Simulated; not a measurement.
According to PBEsol in a plane-wave PAW code, CaSe in the rock salt structure (Fm-3m) relaxes to a = 5.868 Å. Ca has 6 nearest neighbours from 2.93 Å (octahedral); Se has 6 nearest neighbours from 2.93 Å (octahedral). Its formation energy from the elements is -2.05 eV/atom, with no fitted shifts.

It is gapped at this level: 1.88 eV (indirect). The valence maximum lies at Γ and the conduction minimum at X (3 equivalent valleys). The screened hybrid HSE06 puts the gap at 2.91 eV. Gap from PBEsol with spin–orbit coupling: 1.74 eV. Electrons at the band edge weigh 0.27, 0.27, 1.4 mₑ (principal values).

An equation-of-state fit gives a bulk modulus of 52.0 GPa. The relaxed-ion elastic constants in GPa are C11 = 118, C12 = 18.9, C44 = 27.3. The elastic constants imply a Debye temperature near 335 K. Perturbation theory gives ε∞ = 5.84. Born charges are Ca +2.35, Se -2.35 e.

Measured, for comparison: gap (eV) 3.85 [indirect; temperature not stated; as given in arXiv:2211.14644] against 1.88 (1.74 with spin–orbit coupling); HSE06 2.91; a (Å) 5.916 [room temperature; as given in M J Lucero, T M Henderson, G E Scuseria, Journal of Physics Condensed Matter (2012), arXiv:1111.4515] against 5.868; B₀ (GPa) 51.0 [temperature not stated; as given in S. C. Rakesh Roshan, N. Yedukondalu, Rajmohan Muthaiah et al., ACS Applied Energy Materials (2021), arXiv:2110.13857] against 52.0. The calculation is for a static lattice.

The cell was relaxed with PBEsol under the symmetry of its start. The references are the lowest solids computed at this level, not always the standard phases. Spin–orbit coupling is left out wherever it is not named.

Potentials: the later of the program's two PAW sets.
